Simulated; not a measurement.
# SiNi₂: computed property card

SiNi2:
```xyz
12
Lattice="4.9216 0.0000 0.0000 0.0000 3.6959 0.0000 0.0000 0.0000 7.0040" Properties=species:S:1:pos:R:3 pbc="T T T"
Si     1.4348     0.9240     4.2966
Si     3.4868     2.7720     2.7074
Si     1.0260     2.7720     0.7946
Si     3.8956     0.9240     6.2094
Ni     2.2526     0.9240     2.0502
Ni     2.6691     2.7720     4.9538
Ni     0.2083     2.7720     5.5522
Ni     4.7134     0.9240     1.4518
Ni     1.6183     0.9240     6.5822
Ni     3.3033     2.7720     0.4218
Ni     0.8425     2.7720     3.0802
Ni     4.0791     0.9240     3.9238
```

Space group Pnma (No. 62); conventional cell a = 4.9216 Å, b = 3.6959 Å, c = 7.0040 Å, α = 90.00°, β = 90.00°, γ = 90.00°.

Method: DFT-PBEsol with PAW potentials. The cell and atoms are relaxed at this level. Other levels are named where they apply.

**Cell and energy**

```
Property                                                       Value
-----------------------------------------------------  -------------
Volume per atom                                             10.62 Å³
Density                                                   7.58 g/cm³
Formation energy from the elements (no fitted shifts)  -0.62 eV/atom
```

**Electronic structure**

```
Item                                                                         Value
------------------------------------  --------------------------------------------
Electronic character                                             metallic (no gap)
Density of states at the Fermi level  0.53 states/eV per atom (mean over ±0.08 eV)
```

**Mechanics**

```
Quantity                                Value
----------------------------------  ---------
Bulk modulus (Birch–Murnaghan fit)  2130 kbar
Pressure derivative B′                    5.1
```

**Phonons**

```
Quantity                                        Value
-----------------------------  ----------------------
Highest zone-centre frequency                398 cm⁻¹
Zone-centre stability          no imaginary mode at Γ
```

Measured values beside these (the calculation is for a static lattice, so differences also hold thermal and zero-point effects unless the basis says static lattice):

| quantity | measured | PBEsol | basis and source |
|---|---|---|---|
| ΔH_f (eV/atom) | -0.52 | -0.62 | room temperature; 298 K; as given in Amanda Wang, Ryan Kingsbury, Matthew McDermott et al., Scientific Reports (2021), doi:10.1038/s41598-021-94550-5 |

Symmetry was held in the PBEsol relaxation. No spin polarisation was allowed. As this level gives no gap, phonon frequencies hold no LO–TO term and depend on the k-mesh and smearing (Fermi–Dirac, 0.1 eV here). The references are the lowest solids computed at this level, not always the standard phases.

Potentials: the later of the program's two PAW sets.
